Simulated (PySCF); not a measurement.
**BH2F (SMILES BF) at 6 levels**

Wanted: a comparison of 6 runs (SVWN5/STO-3G, UPBE0/STO-3G, UMP2/STO-3G, CCSD(T)/STO-3G, UCCSD(T)/STO-3G, FCI/STO-3G) of BH2F. The job is set up through a Python script.

Program for the calculation: PySCF 2.14.0.

7 further runs of the same task are left out: 7 set aside as unsound or not needed.

### Step 1. Starting point

The species is BH2F (4 atoms), meant as a singlet with charge 0. SMILES: `BF`. The B1–H4 distance was set to 2.156 Å, away from the relaxed value. At this shape a bond of the SMILES string is far longer than usual.

Bond lengths: B1–F2 1.317 Å, B1–H3 1.197 Å. Angles: F2–B1–H3 117.8°.

### Step 2. The energy at SVWN5/STO-3G (run 1)

Contents of run.py:

```python
from pyscf import gto, dft

mol = gto.M(
    atom='''
B     -0.144564    -1.358483     1.143356
F      1.912403    -1.911605     2.429693
H     -2.006322    -2.577545     1.553427
H      0.064629     1.681100    -1.560158
''',
    spin=0,
    charge=0,
    verbose=4,
    unit='bohr',
    basis='sto-3g',
    max_memory=1860,
)

ks = dft.RKS(mol, xc='svwn')
ks.grids.level = 5
ks.conv_tol = 1e-10
ks.kernel()
if not ks.converged:
    ks = ks.newton().run(ks.mo_coeff, ks.mo_occ)

e_tot = ks.e_tot
print('E = %.10f Eh' % e_tot)
```

Run with:

```sh
OMP_NUM_THREADS=1 python run.py
```

The log of the run:

```text
PySCF version 2.14.0

[INPUT] num. atoms = 4
[INPUT] num. electrons = 16
[INPUT] charge = 0
[INPUT] spin (= nelec alpha-beta = 2S) = 0
[INPUT] symmetry False subgroup None
[INPUT] Mole.unit = bohr
[INPUT] Symbol           X                Y                Z      unit          X                Y                Z       unit  Magmom
[INPUT]  1 B     -0.076499974319  -0.718878245022   0.605037939169 AA   -0.144564000000  -1.358483000000   1.143356000000 Bohr   0.0
[INPUT]  2 F      1.012000085695  -1.011577802281   1.285738165132 AA    1.912403000000  -1.911605000000   2.429693000000 Bohr   0.0
[INPUT]  3 H     -1.061699880167  -1.363978074121   0.822038167228 AA   -2.006322000000  -2.577545000000   1.553427000000 Bohr   0.0
[INPUT]  4 H      0.034200193965   0.889599809278  -0.825600059035 AA    0.064629000000   1.681100000000  -1.560158000000 Bohr   0.0

nuclear repulsion = 25.4942403654369
number of shells = 8
number of NR pGTOs = 36
number of NR cGTOs = 12
basis = sto-3g
ecp = {}

******** <class 'pyscf.dft.rks.RKS'> ********
method = RKS
initial guess = minao
damping factor = 0
level_shift factor = 0
DIIS = <class 'pyscf.scf.diis.CDIIS'>
diis_start_cycle = 1
diis_space = 8
diis_damp = 0
SCF conv_tol = 1e-10
SCF conv_tol_grad = None
SCF max_cycles = 50
direct_scf = True
direct_scf_tol = 1e-13
XC library pyscf.dft.libxc version 7.0.0
    S. Lehtola, C. Steigemann, M. J.T. Oliveira, and M. A.L. Marques.,  SoftwareX 7, 1–5 (2018)
XC functionals = svwn
    P. A. M. Dirac.,  Math. Proc. Cambridge Philos. Soc. 26, 376 (1930)
    F. Bloch.,  Z. Phys. 57, 545 (1929)
    S. H. Vosko, L. Wilk, and M. Nusair.,  Can. J. Phys. 58, 1200 (1980)
radial grids:
    Treutler-Ahlrichs [JCP 102, 346 (1995); DOI:10.1063/1.469408] (M4) radial grids

becke partition: Becke, JCP 88, 2547 (1988); DOI:10.1063/1.454033
pruning grids: <function nwchem_prune>
grids dens level: 5
symmetrized grids: False
atomic radii adjust function: <function treutler_atomic_radii_adjust>
small_rho_cutoff = 0
Set gradient conv threshold to 1e-05
Initial guess from minao.
tot grids = 134120
init E= -122.982132605585
  HOMO = -0.194094352705801  LUMO = -0.0121395068299345  gap/eV = 4.95124
cycle= 1 E= -122.988135728964  delta_E= -0.006  |g|= 0.357  |ddm|= 2.24
  HOMO = -0.0833209484223583  LUMO = 0.00560201013546646  gap/eV = 2.41972
cycle= 2 E= -122.57746059094  delta_E= 0.411  |g|= 1.22  |ddm|= 1.77
  HOMO = -0.105583755429209  LUMO = 0.0301902667630739  gap/eV = 3.69460
cycle= 3 E= -123.037493303318  delta_E= -0.46  |g|= 0.0641  |ddm|= 1.25
  HOMO = -0.109087388607126  LUMO = 0.0355526880919392  gap/eV = 3.93586
cycle= 4 E= -123.037961292096  delta_E= -0.000468  |g|= 0.0459  |ddm|= 0.16
  HOMO = -0.107785788031724  LUMO = 0.0317892911711296  gap/eV = 3.79803
cycle= 5 E= -123.039143367823  delta_E= -0.00118  |g|= 0.00606  |ddm|= 0.0909
  HOMO = -0.108151280174769  LUMO = 0.0316007251090857  gap/eV = 3.80285
cycle= 6 E= -123.039156235008  delta_E= -1.29e-05  |g|= 0.00121  |ddm|= 0.00669
  HOMO = -0.108136642541451  LUMO = 0.031666187186048  gap/eV = 3.80423
cycle= 7 E= -123.039156726123  delta_E= -4.91e-07  |g|= 0.000167  |ddm|= 0.00148
  HOMO = -0.108137981421484  LUMO = 0.0316827299089263  gap/eV = 3.80472
cycle= 8 E= -123.039156741464  delta_E= -1.53e-08  |g|= 8.31e-06  |ddm|= 0.000307
  HOMO = -0.108138058185916  LUMO = 0.0316835415649933  gap/eV = 3.80474
cycle= 9 E= -123.039156741503  delta_E= -3.87e-11  |g|= 1.73e-07  |ddm|= 1.59e-05
  HOMO = -0.108138078478261  LUMO = 0.0316834624430137  gap/eV = 3.80474
Extra cycle  E= -123.039156741503  delta_E= 2.84e-14  |g|= 5.12e-07  |ddm|= 1.31e-06
converged SCF energy = -123.039156741503
E = -123.0391567415 Eh
```

It took 1.4 s on 1 thread of Arm Neoverse V1, shared host; peak memory 0.13 GiB.

### Step 3. A single-point energy at UPBE0/STO-3G (run 2)

Contents of start.xyz:

```xyz
4

B     -0.076500    -0.718878     0.605038
F      1.012000    -1.011578     1.285738
H     -1.061700    -1.363978     0.822038
H      0.034200     0.889600    -0.825600
```

Contents of job.py:

```python
from pyscf import gto, dft

molecule = gto.M(
    atom='start.xyz',
    max_memory=1860,
    charge=0,
    spin=0,
    verbose=4,
    basis='sto-3g',
)

ks = dft.UKS(molecule, xc='pbe0')
ks.grids.level = 5
ks.conv_tol = 1e-10
ks.kernel()
if not ks.converged:
    ks = ks.newton().run(ks.mo_coeff, ks.mo_occ)
for _ in range(3):
    mo, _, stable, _ = ks.stability(return_status=True)
    if stable:
        break
    ks.kernel(ks.make_rdm1(mo, ks.mo_occ))

energy = ks.e_tot
print('Final energy', energy)
```

Run with:

```sh
OMP_NUM_THREADS=1 python job.py
```

The log of the run:

```text
PySCF version 2.14.0

[INPUT] num. atoms = 4
[INPUT] num. electrons = 16
[INPUT] charge = 0
[INPUT] spin (= nelec alpha-beta = 2S) = 0
[INPUT] symmetry False subgroup None
[INPUT] Mole.unit = angstrom
[INPUT] Symbol           X                Y                Z      unit          X                Y                Z       unit  Magmom
[INPUT]  1 B     -0.076500000000  -0.718878000000   0.605038000000 AA   -0.144564048529  -1.358482536975   1.143356114955 Bohr   0.0
[INPUT]  2 F      1.012000000000  -1.011578000000   1.285738000000 AA    1.912402838060  -1.911605373635   2.429692687946 Bohr   0.0
[INPUT]  3 H     -1.061700000000  -1.363978000000   0.822038000000 AA   -2.006322226451  -2.577544859932   1.553426683985 Bohr   0.0
[INPUT]  4 H      0.034200000000   0.889600000000  -0.825600000000 AA    0.064628633460   1.681100360413  -1.560157888441 Bohr   0.0

nuclear repulsion = 25.49424104025
number of shells = 8
number of NR pGTOs = 36
number of NR cGTOs = 12
basis = sto-3g
ecp = {}

[... 82 lines left out ...]
converged SCF energy = -123.870266433484  <S^2> = 1.1244339e-11  2S+1 = 1
[... 84 lines left out ...]
converged SCF energy = -123.871461955183  <S^2> = 0.21646319  2S+1 = 1.3659622
[... 2 lines left out ...]
Final energy -123.87146195518329
```

It took 9.6 s on 1 thread of Arm Neoverse V1, shared host; peak memory 0.35 GiB.

Run 3 isn't shown in full; the table further down has it.

### Step 4. The energy at CCSD(T)/STO-3G (run 4)

Contents of input.py:

```python
from pyscf import gto, scf, cc

molecule = gto.M(
    atom='''
B     -0.144564    -1.358483     1.143356
F      1.912403    -1.911605     2.429693
H     -2.006322    -2.577545     1.553427
H      0.064629     1.681100    -1.560158
''',
    basis='sto-3g',
    spin=0,
    max_memory=1860,
    verbose=3,
    unit='bohr',
    charge=0,
)

mf = scf.RHF(molecule)
mf.conv_tol = 1e-10
mf.kernel()
if not mf.converged:
    mf = mf.newton().run(mf.mo_coeff, mf.mo_occ)

mycc = cc.CCSD(mf, frozen=2)
mycc.kernel()
e_t = mycc.ccsd_t()
e_final = mycc.e_tot + e_t
print('E = %.10f Eh' % e_final)
```

Run with:

```sh
OMP_NUM_THREADS=1 python input.py
```

The log of the run:

```text
converged SCF energy = -123.384712518875
E(CCSD) = -123.5292098220402  E_corr = -0.144497303164979
CCSD(T) correction = -0.00719365840045979
E = -123.5364034804 Eh
```

Wall time 0.76 s (1 thread of Arm Neoverse V1, shared host); peak memory 0.1 GiB.

Run 5 isn't shown in full; the table further down has it.

### Step 5. The energy at FCI/STO-3G (run 6)

Contents of input.xyz:

```xyz
4

B     -0.076500    -0.718878     0.605038
F      1.012000    -1.011578     1.285738
H     -1.061700    -1.363978     0.822038
H      0.034200     0.889600    -0.825600
```

Contents of run.py:

```python
from pyscf import gto, mcscf
from pyscf import fci

molecule = gto.Mole()
molecule.atom = 'input.xyz'
molecule.max_memory = 1860
molecule.verbose = 3
molecule.basis = 'sto-3g'
molecule.build()

mf = molecule.RHF()
mf.conv_tol = 1e-10
mf.kernel()
if not mf.converged:
    mf = mf.newton().run(mf.mo_coeff, mf.mo_occ)

cas = mcscf.CASCI(mf, mf.mo_coeff.shape[-1] - 2, (molecule.nelec[0] - 2, molecule.nelec[1] - 2))  # full CI above the frozen core
cas.fcisolver = fci.direct_spin0.FCI(molecule)  # even spin states alone
cas.kernel()
print('<S^2> = %.4f' % cas.fcisolver.spin_square(cas.ci, cas.ncas, cas.nelecas)[0])
etot = cas.e_tot
print('Final energy', etot)
```

Run with:

```sh
OMP_NUM_THREADS=1 python run.py
```

The log of the run:

```text
converged SCF energy = -123.384712529229
CASCI E = -123.537150923753  E(CI) = -40.7918549069314  S^2 = 0.0000000
<S^2> = 0.0000
Final energy -123.53715092375262
```

Wall time 1.2 s (1 thread of Arm Neoverse V1, shared host); peak memory 0.12 GiB.

### Step 6. All runs side by side

| run | level | follow instability | integration grid | energy (Eh) | dipole moment (D) of the reference | HOMO energy (eV) | LUMO energy (eV) | wall time |
| --- | --- | --- | --- | --- | --- | --- | --- | --- |
| 1 | SVWN5/STO-3G | – | 5 | -123.039157 | 1.36 | -2.94 | 0.86 | 1.4 s |
| 2 | UPBE0/STO-3G | yes | 5 | -123.871462 | 1.11 | -4.05 | 2.08 | 9.6 s |
| 3 | UMP2/STO-3G | yes | – | -123.488442 | 0.14 | -7.74 | 7.23 | 0.86 s |
| 4 | CCSD(T)/STO-3G | – | – | -123.536403 | 1.00 | -6.96 | 6.10 | 0.76 s |
| 5 | UCCSD(T)/STO-3G | yes | – | -123.535464 | 0.14 | -7.74 | 7.23 | 1 s |
| 6 | FCI/STO-3G | – | – | -123.537151 | 1.00 | -6.96 | 6.10 | 1.2 s |

### Step 7. Summary of results

| quantity | value |
| --- | --- |
| run 6: total energy | -123.53715 Eh |
| run 6: dipole moment (Hartree–Fock density) | 1.00 D |
| run 6: HOMO energy (Hartree–Fock orbitals) | -6.96 eV |
| run 6: LUMO energy (Hartree–Fock orbitals) | 6.10 eV |
| run 6: HOMO–LUMO gap (Hartree–Fock orbitals) | 13.06 eV |
| run 6: correlation energy (2 core orbitals frozen) | -152.4 mEh |

Against full CI in this basis: UMP2 +48.7 mEh; CCSD(T) +0.7 mEh; UCCSD(T) +1.7 mEh. Totals of different functionals can't be ranked against each other. In runs 1, 2, 3, 4, 5, 6 the basis is minimal, so the values are rough. Spin contamination of the reference: run 3 ⟨S²⟩ = 0.74, run 5 ⟨S²⟩ = 0.74, run 2 ⟨S²⟩ = 0.22. Where it is this large, the reference is a mixture of spin states, and values that rest on it are in doubt. All runs together took 15 s, the longest 9.6 s.
